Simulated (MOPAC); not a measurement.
A run for MOPAC: PM6 on C4H6 (a complex), monomers drawn apart or pushed together.

```
PM6 1SCF PRECISE CHARGE=0 THREADS=1
C4H6

C     -0.71717062 1    -0.18805944 1    -0.11772165 1
C      0.60375130 1    -0.08714728 1    -0.16158832 1
H     -1.35697086 1     0.68496608 1    -0.16386094 1
H     -1.21262086 1    -1.14800056 1    -0.03566347 1
H      1.24347342 1    -0.96032934 1    -0.11735052 1
H      1.09921932 1     0.87263348 1    -0.24540034 1
C      0.05518829 1     0.13473670 1     3.33853617 1
C      0.09768431 1     0.23352343 1     4.53119902 1
H      0.01751193 1     0.04727720 1     2.27743710 1
H      0.13555463 1     0.32086293 1     5.58948329 1
```

Output:

```
*******************************************************************************
 **                                                                           **
 **                              MOPAC v23.2.5                                **
 **                                                                           **
 *******************************************************************************
 ** MOPAC's Digital Object Identifier: https://doi.org/10.5281/zenodo.6511958 **
 **                                                                           **
 ** Please cite the open-source release paper for use of this MOPAC version:  **
 ** J. E. Moussa and J. J. P. Stewart (2026)                                  **
 ** MOPAC: An open-source semiempirical molecular orbital program             **
 ** J. Open Source Softw., 11(119), 8025, https://doi.org/10.21105/joss.08025 **
 *******************************************************************************

                              PM6 CALCULATION RESULTS

 *******************************************************************************
 *  PM6        - The PM6 Hamiltonian to be used
 *
 *
 *
 *                 CHARGE ON SYSTEM = 0
 *
 *
 *
 *  PRECISE    - TIGHTER CRITERIA TO BE USED
 *  1SCF       - DO 1 SCF AND THEN STOP
 *  THREADS=1  - MULTI-THREADING NOT USED
 *  T=         - A TIME OF 172800.0 SECONDS REQUESTED
 *  DUMP=N     - RESTART FILE WRITTEN EVERY 7200.0 SECONDS REQUESTED
 *******************************************************************************
PM6 1SCF PRECISE CHARGE=0 THREADS=1
 C4H6

   ATOM   CHEMICAL          X               Y               Z
  NUMBER   SYMBOL      (ANGSTROMS)     (ANGSTROMS)     (ANGSTROMS)

     1       C         -0.71717062  *  -0.18805944  *  -0.11772165  *
     2       C          0.60375130  *  -0.08714728  *  -0.16158832  *
     3       H         -1.35697086  *   0.68496608  *  -0.16386094  *
     4       H         -1.21262086  *  -1.14800056  *  -0.03566347  *
     5       H          1.24347342  *  -0.96032934  *  -0.11735052  *
     6       H          1.09921932  *   0.87263348  *  -0.24540034  *
     7       C          0.05518829  *   0.13473670  *   3.33853617  *
     8       C          0.09768431  *   0.23352343  *   4.53119902  *
     9       H          0.01751193  *   0.04727720  *   2.27743710  *
    10       H          0.13555463  *   0.32086293  *   5.58948329  *



          CARTESIAN COORDINATES

    NO.       ATOM           X           Y           Z

     1         C         -0.7172     -0.1881     -0.1177
     2         C          0.6038     -0.0871     -0.1616
     3         H         -1.3570      0.6850     -0.1639
     4         H         -1.2126     -1.1480     -0.0357
     5         H          1.2435     -0.9603     -0.1174
     6         H          1.0992      0.8726     -0.2454
     7         C          0.0552      0.1347      3.3385
     8         C          0.0977      0.2335      4.5312
     9         H          0.0175      0.0473      2.2774
    10         H          0.1356      0.3209      5.5895

 General Reference for PM6:
 "Optimization of Parameters for Semiempirical Methods V: Modification of NDDO Approximations
 and Application to 70 Elements", J. J. P. Stewart, J. Mol. Mod., 13, 1173-1213 (2007)
 URL: https://link.springer.com/article/10.1007/s00894-007-0233-4

           Empirical Formula: C4 H6  =    10 atoms



      MOLECULAR POINT GROUP   :   C2v


      RHF CALCULATION, NO. OF DOUBLY OCCUPIED LEVELS = 11


 -------------------------------------------------------------------------------
 PM6 1SCF PRECISE CHARGE=0 THREADS=1
 C4H6



     1SCF WAS SPECIFIED, SO BFGS WAS NOT USED
     SCF FIELD WAS ACHIEVED


                              PM6 CALCULATION
                                                       MOPAC v23.2.5 Linux




          FINAL HEAT OF FORMATION =         73.00018 KCAL/MOL =     305.43274 KJ/MOL


          COSMO AREA              =        124.44 SQUARE ANGSTROMS
          COSMO VOLUME            =        104.46 CUBIC ANGSTROMS

          IONIZATION POTENTIAL    =         10.829100 EV
          HOMO LUMO ENERGIES (EV) =        -10.829  0.977
          NO. OF FILLED LEVELS    =         11
          MOLECULAR WEIGHT        =         54.0914         POINT GROUP:  C2v

          MOLECULAR DIMENSIONS (Angstroms)

            Atom       Atom       Distance
            H    10    H     4     5.96803
            H     5    H     3     3.06924
            H     4    H     6     2.85256


          SCF CALCULATIONS        =          1





   ATOM   CHEMICAL          X               Y               Z
  NUMBER   SYMBOL      (ANGSTROMS)     (ANGSTROMS)     (ANGSTROMS)

     1       C         -0.71717062  *  -0.18805944  *  -0.11772165  *
     2       C          0.60375130  *  -0.08714728  *  -0.16158832  *
     3       H         -1.35697086  *   0.68496608  *  -0.16386094  *
     4       H         -1.21262086  *  -1.14800056  *  -0.03566347  *
     5       H          1.24347342  *  -0.96032934  *  -0.11735052  *
     6       H          1.09921932  *   0.87263348  *  -0.24540034  *
     7       C          0.05518829  *   0.13473670  *   3.33853617  *
     8       C          0.09768431  *   0.23352343  *   4.53119902  *
     9       H          0.01751193  *   0.04727720  *   2.27743710  *
    10       H          0.13555463  *   0.32086293  *   5.58948329  *

                             CARTESIAN COORDINATES

   1    C       -0.717170620    -0.188059440    -0.117721650
   2    C        0.603751300    -0.087147280    -0.161588320
   3    H       -1.356970860     0.684966080    -0.163860940
   4    H       -1.212620860    -1.148000560    -0.035663470
   5    H        1.243473420    -0.960329340    -0.117350520
   6    H        1.099219320     0.872633480    -0.245400340
   7    C        0.055188290     0.134736700     3.338536170
   8    C        0.097684310     0.233523430     4.531199020
   9    H        0.017511930     0.047277200     2.277437100
  10    H        0.135554630     0.320862930     5.589483290


           Empirical Formula: C4 H6  =    10 atoms



      MOLECULAR POINT GROUP   :   C2v


                  EIGENVALUES
 -27.16707 -26.33432 -20.55402 -19.64667 -16.34452 -15.45643 -14.42898 -12.27448
 -11.47245 -11.47232 -10.82910   0.97652   1.81228   1.81295   5.20095   5.39338
   5.49673   6.18732   6.28059   6.37691   6.39094   7.16520


              NET ATOMIC CHARGES AND DIPOLE CONTRIBUTIONS

  ATOM NO.   TYPE          CHARGE      No. of ELECS.   s-Pop       p-Pop
    1          C          -0.293100        4.2931     1.12036     3.17274
    2          C          -0.293189        4.2932     1.12036     3.17283
    3          H           0.147530        0.8525     0.85247
    4          H           0.147517        0.8525     0.85248
    5          H           0.147539        0.8525     0.85246
    6          H           0.147554        0.8524     0.85245
    7          C          -0.199009        4.1990     1.16406     3.03495
    8          C          -0.207630        4.2076     1.15823     3.04940
    9          H           0.206267        0.7937     0.79373
   10          H           0.196520        0.8035     0.80348
 DIPOLE           X         Y         Z       TOTAL
 POINT-CHG.    -0.006    -0.015    -0.183     0.184
 HYBRID         0.001     0.002     0.020     0.020
 SUM           -0.005    -0.013    -0.163     0.163


          ATOMIC ORBITAL ELECTRON POPULATIONS

     Atom    s        px        py        pz
    1  C   1.12036   1.03913   1.13445   0.99917
    2  C   1.12036   1.03932   1.13451   0.99899
    3  H   0.85247
    4  H   0.85248
    5  H   0.85246
    6  H   0.85245
    7  C   1.16406   0.99539   0.99570   1.04387
    8  C   1.15823   1.00471   1.00487   1.03982
    9  H   0.79373
   10  H   0.80348

 **********************
 *                    *
 * JOB ENDED NORMALLY *
 *                    *
 **********************




 == MOPAC DONE ==
```

The run finished.

Cost: around 0.020 core-seconds (rough).
